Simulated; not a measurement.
**C6H4F2: a spread of methods and bases**

How do the results and run time of C6H4F2 respond when the settings are drawn wide?

Computed with an electronic-structure code, Gaussian basis. Level: the settings change from run to run.

**1. The relaxed structure**

The geometry comes from an earlier relaxation with PBE0-D4 in a triple-zeta def2 set; it is a stationary point, not always the lowest conformer.

SMILES `Fc1cccc(F)c1`, 12 atoms, charge 0, spin multiplicity 1.

Atoms are counted from 1 here; the program's logs count them from 0.

Bond lengths: F1–C2 1.336 Å, C2–C3 1.382 Å, C2–C8 1.381 Å, C3–C4 1.387 Å, C3–H9 1.082 Å, C4–C5 1.387 Å, C4–H10 1.083 Å, C5–C6 1.382 Å, C5–H11 1.082 Å, C6–F7 1.336 Å, C6–C8 1.381 Å, C8–H12 1.082 Å. Angles: F1–C2–C3 119.1°, F1–C2–C8 118.3°, C3–C2–C8 122.6°, C2–C3–C4 118.2°, C2–C3–H9 119.8°, C4–C3–H9 122.0°, C3–C4–C5 121.1°, C3–C4–H10 119.4°, C5–C4–H10 119.4°, C4–C5–C6 118.2°, C4–C5–H11 122.0°, C6–C5–H11 119.8°, C5–C6–F7 119.1°, C5–C6–C8 122.6°, F7–C6–C8 118.3°, C2–C8–C6 117.2°, C2–C8–H12 121.4°, C6–C8–H12 121.4°.

**2. rPW86-PBE/def2-mTZVP**

Options: multiplicity 3, the search for lower states set to light.

The input, in.yaml:

```yaml
crystal:
  periodic: [false, false, false]
  atoms:
    - {symbol: F, position_ang: [0.625703, -1.619322, 2.058641]}
    - {symbol: C, position_ang: [0.329373, -0.811595, 1.036212]}
    - {symbol: C, position_ang: [1.308778, 0.024476, 0.535780]}
    - {symbol: C, position_ang: [0.982804, 0.855439, -0.525324]}
    - {symbol: C, position_ang: [-0.290709, 0.851815, -1.073851]}
    - {symbol: C, position_ang: [-1.232000, -0.004167, -0.535406]}
    - {symbol: F, position_ang: [-2.464544, -0.020971, -1.051303]}
    - {symbol: C, position_ang: [-0.952018, -0.848893, 0.521278]}
    - {symbol: H, position_ang: [2.297893, 0.016019, 0.974472]}
    - {symbol: H, position_ang: [1.736031, 1.518923, -0.932811]}
    - {symbol: H, position_ang: [-0.560086, 1.494328, -1.901790]}
    - {symbol: H, position_ang: [-1.704124, -1.511354, 0.928100]}
basis:
  gaussian: {orbitals: def2-mTZVP}
magnetization: {spin_polarized: true, initial_magnetization: 2}
hamiltonian: {xc: {name: rPW86-PBE}}
scf: {lower_state_search: light}
```

Run with:

```bash
dft run in.yaml --threads 2 --pin off --events-out ev --progress --plain --max-ram 22528MiB --backend cpu
```

Output:

```text
Functional definition: rPW86-PBE
  name "rPW86-PBE"
  cite "Murray, Lee & Langreth, J. Chem. Theory Comput. 5, 2754 (2009) doi:10.1021/ct900365q"
  cite "Perdew, Burke & Ernzerhof, Phys. Rev. Lett. 77, 3865 (1996) doi:10.1103/PhysRevLett.77.3865"
  parent pbe
  exchange = rpw86_x
  correlation = pbe_c
1566 factors; their error is unknown
mean field evaluation 1: about -11725.2494 eV, gradient 6.1e1 eV
mean field evaluation 2: about -11676.0567 eV, gradient 1.1e2 eV
mean field evaluation 4: about -11739.6985 eV, gradient 2.6e1 eV
mean field evaluation 8: about -11743.0781 eV, gradient 6.3e0 eV
mean field evaluation 16: about -11743.3250 eV, gradient 2.1e0 eV
mean field evaluation 32: about -11743.3123 eV, gradient 7.6e-6 eV
mean field evaluation 64: about -11743.2541 eV, gradient 1.3e-4 eV
mean field -11743.31229034 eV, -431.5587667671 hartree, gradient 3.2e-6 eV, S^2 2.017983; 10 other end points of the search recorded, 0 dependent functions left out
reference -11743.31239544 eV, -431.5587706293 hartree; 30, 28 occupied and 134, 136 virtual orbitals, 1566 factors
Total energy: -11743.31239544 eV, -431.5587706293 hartree
```

Run time: 63 s. Hardware: 2 threads of AMD EPYC 7R13, shared host; peak memory 0.65 GiB.

⟨S²⟩ 2.018.

**3. SPW92/STO-3G**

Set apart from the defaults: atoms shaken by 0.03 Å.

The input, in.yaml:

```yaml
crystal:
  periodic: [false, false, false]
  atoms:
    - {symbol: F, position_ang: [0.659027, -1.625201, 2.000809]}
    - {symbol: C, position_ang: [0.334237, -0.835206, 1.060008]}
    - {symbol: C, position_ang: [1.360431, 0.008798, 0.594016]}
    - {symbol: C, position_ang: [0.980457, 0.891869, -0.544609]}
    - {symbol: C, position_ang: [-0.325408, 0.848700, -1.067291]}
    - {symbol: C, position_ang: [-1.294051, -0.001030, -0.524984]}
    - {symbol: F, position_ang: [-2.469176, 0.034156, -1.024409]}
    - {symbol: C, position_ang: [-0.939452, -0.750950, 0.516900]}
    - {symbol: H, position_ang: [2.286098, -0.006667, 0.971110]}
    - {symbol: H, position_ang: [1.754016, 1.473896, -0.874933]}
    - {symbol: H, position_ang: [-0.553191, 1.498984, -1.930917]}
    - {symbol: H, position_ang: [-1.711998, -1.518765, 0.913866]}
basis:
  gaussian: {orbitals: STO-3G}
hamiltonian: {xc: {name: SPW92}}
output: {forces: true}
```

Launched as before.

Output (excerpt; [...] marks lines left out):

```text
Functional definition: SPW92
  name "SPW92"
  cite "Dirac, Proc. Camb. Phil. Soc. 26, 376 (1930) doi:10.1017/S0305004100016108"
  cite "Slater, Phys. Rev. 81, 385 (1951) doi:10.1103/PhysRev.81.385"
  cite "Perdew & Wang, Phys. Rev. B 45, 13244 (1992) doi:10.1103/PhysRevB.45.13244"
[...]
637 factors; integrals over basis functions are off by at most 3.9e-5 eV
[...]
mean field -11470.34700944 eV, -421.5274777164 hartree, gradient 2.7e-5 eV, S^2 0.000000; 0 other end points of the search recorded, 0 dependent functions left out
[...]
reference -11470.34702959 eV, -421.5274784569 hartree; 29, 29 occupied and 15, 15 virtual orbitals, 637 factors
Total energy: -11470.34702959 eV, -421.5274784569 hartree
Atom 0 at     0.659027    -1.625201     2.000809 Å, force     0.577007    -4.000989     4.367578 eV/Å
Atom 1 at     0.334237    -0.835206     1.060008 Å, force     1.274325     3.733189    -3.019308 eV/Å
Atom 2 at     1.360431     0.008798     0.594016 Å, force    -6.242137     2.475779    -5.331936 eV/Å
Atom 3 at     0.980457     0.891869    -0.544609 Å, force    -2.204991    -4.497229     4.031960 eV/Å
Atom 4 at    -0.325408     0.848700    -1.067291 Å, force     2.750534     1.788236    -0.936541 eV/Å
Atom 5 at    -1.294051    -0.001030    -0.524984 Å, force     3.084296     2.368239    -0.972539 eV/Å
Atom 6 at    -2.469176     0.034156    -1.024409 Å, force    -4.938857    -0.290672    -1.821983 eV/Å
Atom 7 at    -0.939452    -0.750950     0.516900 Å, force    -2.594249    -5.302082     3.825945 eV/Å
Atom 8 at     2.286098    -0.006667     0.971110 Å, force     4.788542    -0.051140     1.942740 eV/Å
Atom 9 at     1.754016     1.473896    -0.874933 Å, force     2.471307     2.507377    -1.761507 eV/Å
Atom 10 at    -0.553191     1.498984    -1.930917 Å, force    -0.199256    -0.176477     0.188475 eV/Å
Atom 11 at    -1.711998    -1.518765     0.913866 Å, force     1.233479     1.445769    -0.512884 eV/Å
Dipole moment:    -0.029616    -0.048939     0.003251 e Å
```

It took 0.96 s on 2 threads of AMD EPYC 7R13, shared host.

Largest force 8.575 eV/Å, dipole 0.28 D.

**4. r2SCAN0/def2-SVPD**

Set apart from the defaults: coordinates scaled by 0.96.

The input, in.yaml:

```yaml
crystal:
  periodic: [false, false, false]
  atoms:
    - {symbol: F, position_ang: [0.600675, -1.554549, 1.976295]}
    - {symbol: C, position_ang: [0.316198, -0.779131, 0.994764]}
    - {symbol: C, position_ang: [1.256427, 0.023497, 0.514349]}
    - {symbol: C, position_ang: [0.943492, 0.821221, -0.504311]}
    - {symbol: C, position_ang: [-0.279081, 0.817742, -1.030897]}
    - {symbol: C, position_ang: [-1.182720, -0.004000, -0.513990]}
    - {symbol: F, position_ang: [-2.365962, -0.020132, -1.009251]}
    - {symbol: C, position_ang: [-0.913937, -0.814937, 0.500427]}
    - {symbol: H, position_ang: [2.205977, 0.015378, 0.935493]}
    - {symbol: H, position_ang: [1.666590, 1.458166, -0.895499]}
    - {symbol: H, position_ang: [-0.537683, 1.434555, -1.825718]}
    - {symbol: H, position_ang: [-1.635959, -1.450900, 0.890976]}
basis:
  gaussian: {orbitals: def2-SVPD}
hamiltonian: {xc: {name: r2SCAN0}}
output: {forces: true}
```

Same command.

Output (excerpt; [...] marks lines left out):

```text
Functional definition: r2SCAN0
  name "r2SCAN0"
  cite "Bursch, Neugebauer, Ehlert & Grimme, J. Chem. Phys. 156, 134105 (2022) doi:10.1063/5.0086040"
  cite "Furness, Kaplan, Ning, Perdew & Sun, J. Phys. Chem. Lett. 11, 8208 (2020) doi:10.1021/acs.jpclett.0c02405"
  cite "Furness, Kaplan, Ning, Perdew & Sun, J. Phys. Chem. Lett. 11, 9248 (2020) doi:10.1021/acs.jpclett.0c03077"
  parent r2scan
[...]
1640 factors; their error is unknown
[...]
mean field -11704.04717700 eV, -430.1158004668 hartree, gradient 9.4e-6 eV, S^2 0.000000; 0 other end points of the search recorded, 0 dependent functions left out
[...]
reference -11704.04718906 eV, -430.1158009099 hartree; 29, 29 occupied and 169, 169 virtual orbitals, 1640 factors
Total energy: -11704.04718906 eV, -430.1158009099 hartree
Atom 0 at     0.600675    -1.554549     1.976295 Å, force     0.670149    -1.787699     2.270161 eV/Å
[...]
Atom 2 at     1.256427     0.023497     0.514349 Å, force     1.646789     0.173558     0.523326 eV/Å
Atom 3 at     0.943492     0.821221    -0.504311 Å, force     1.174343     1.035017    -0.635523 eV/Å
Atom 4 at    -0.279081     0.817742    -1.030897 Å, force    -0.179348     1.117608    -1.317268 eV/Å
Atom 5 at    -1.182720    -0.004000    -0.513990 Å, force    -0.977648    -0.016412    -0.401390 eV/Å
Atom 6 at    -2.365962    -0.020132    -1.009251 Å, force    -2.731916    -0.028714    -1.155065 eV/Å
Atom 7 at    -0.913937    -0.814937     0.500427 Å, force    -1.139842    -1.004602     0.615857 eV/Å
Atom 8 at     2.205977     0.015378     0.935493 Å, force     1.793483    -0.024312     0.804899 eV/Å
Atom 9 at     1.666590     1.458166    -0.895499 Å, force     1.375327     1.211542    -0.743802 eV/Å
Atom 10 at    -0.537683     1.434555    -1.825718 Å, force    -0.501314     1.162640    -1.503960 eV/Å
Atom 11 at    -1.635959    -1.450900     0.890976 Å, force    -1.358389    -1.196588     0.734896 eV/Å
Dipole moment:     0.184325     0.162362    -0.099713 e Å
```

Run time: 8.5 s. Hardware: 2 threads of AMD EPYC 7R13, shared host; peak memory 0.67 GiB.

Largest force 2.966 eV/Å, dipole 1.27 D.

**5. PBE0-DH/aug-cc-pVDZ**

Set apart from the defaults: charge -1, multiplicity 2, atoms shaken by 0.08 Å, a grid of angular degree 47, high accuracy.

The input, in.yaml:

```yaml
crystal:
  periodic: [false, false, false]
  atoms:
    - {symbol: F, position_ang: [0.553864, -1.655709, 2.136291]}
    - {symbol: C, position_ang: [0.473620, -0.730885, 1.074800]}
    - {symbol: C, position_ang: [1.265387, 0.038153, 0.457378]}
    - {symbol: C, position_ang: [0.853384, 0.921414, -0.499707]}
    - {symbol: C, position_ang: [-0.454792, 0.733029, -1.041751]}
    - {symbol: C, position_ang: [-1.272978, -0.067532, -0.468665]}
    - {symbol: F, position_ang: [-2.332375, -0.003488, -0.943261]}
    - {symbol: C, position_ang: [-1.024047, -0.831117, 0.493621]}
    - {symbol: H, position_ang: [2.258041, 0.001910, 1.037904]}
    - {symbol: H, position_ang: [1.696566, 1.610478, -0.899845]}
    - {symbol: H, position_ang: [-0.640130, 1.534187, -2.076473]}
    - {symbol: H, position_ang: [-1.806932, -1.633389, 0.939635]}
basis:
  gaussian: {orbitals: aug-cc-pVDZ, final_grid: {core_spheres: 20, valence_spheres: 16, degree: 47}}
total_charge: -1
magnetization: {spin_polarized: true, initial_magnetization: 1}
hamiltonian: {xc: {name: PBE0-DH}}
accuracy: high
```

Same command.

Output (excerpt; [...] marks lines left out):

```text
Functional definition: PBE0-DH
  name "PBE0-DH"
  cite "Brémond & Adamo, J. Chem. Phys. 135, 024106 (2011) doi:10.1063/1.3604569"
  cite "Perdew, Burke & Ernzerhof, Phys. Rev. Lett. 77, 3865 (1996) doi:10.1103/PhysRevLett.77.3865"
[...]
4288 factors; integrals over basis functions are off by at most 3.2e-9 eV
[...]
mean field -11697.80043867 eV, -429.8862370673 hartree, gradient 1.5e-8 eV, S^2 0.750114; 19 other end points of the search recorded, 0 dependent functions left out
8 core orbitals not correlated: weight in the atoms' cores, before any rotation towards them, 1.000 or more for the frozen orbitals, at most 0.000 for the correlated occupied ones
reference -11697.80044074 eV, -429.8862371434 hartree; 22, 21 occupied and 190, 191 virtual orbitals, 4288 factors
second order -40.77824437 eV of doubles, -0.00000000 eV of singles
Total energy: -11702.89772129 eV, -430.0735587484 hartree
```

Wall time 7.2 min (2 threads of AMD EPYC 7R13, shared host); peak memory 2.3 GiB.

⟨S²⟩ 0.750.

**6. B97/aug-cc-pVDZ**

Set apart from the defaults: charge -1, multiplicity 2, finite nuclei.

The input, in.yaml:

```yaml
crystal:
  periodic: [false, false, false]
  atoms:
    - {symbol: F, position_ang: [0.625703, -1.619322, 2.058641]}
    - {symbol: C, position_ang: [0.329373, -0.811595, 1.036212]}
    - {symbol: C, position_ang: [1.308778, 0.024476, 0.535780]}
    - {symbol: C, position_ang: [0.982804, 0.855439, -0.525324]}
    - {symbol: C, position_ang: [-0.290709, 0.851815, -1.073851]}
    - {symbol: C, position_ang: [-1.232000, -0.004167, -0.535406]}
    - {symbol: F, position_ang: [-2.464544, -0.020971, -1.051303]}
    - {symbol: C, position_ang: [-0.952018, -0.848893, 0.521278]}
    - {symbol: H, position_ang: [2.297893, 0.016019, 0.974472]}
    - {symbol: H, position_ang: [1.736031, 1.518923, -0.932811]}
    - {symbol: H, position_ang: [-0.560086, 1.494328, -1.901790]}
    - {symbol: H, position_ang: [-1.704124, -1.511354, 0.928100]}
basis:
  gaussian: {orbitals: aug-cc-pVDZ, nuclear_model: gaussian}
total_charge: -1
magnetization: {spin_polarized: true, initial_magnetization: 1}
hamiltonian: {xc: {name: B97}}
```

Launched as before.

Output (excerpt; [...] marks lines left out):

```text
Functional definition: B97
  name "B97"
  cite "Becke, J. Chem. Phys. 107, 8554 (1997) doi:10.1063/1.475007"
[...]
      + integral(e_c_pw_opposite_spin*poly(b97_u_opposite, cos0, cos1, cos2))
1984 factors; their error is unknown
[...]
mean field -11717.50773915 eV, -430.6104670018 hartree, gradient 7.5e-6 eV, S^2 0.750159; 10 other end points of the search recorded, 0 dependent functions left out
reference -11717.50779044 eV, -430.6104688866 hartree; 30, 29 occupied and 190, 191 virtual orbitals, 1984 factors
Total energy: -11717.50779044 eV, -430.6104688866 hartree
```

It took 5.2 min on 2 threads of AMD EPYC 7R13, shared host; peak memory 1.8 GiB.

⟨S²⟩ 0.750.

[end of part 1 of 2]
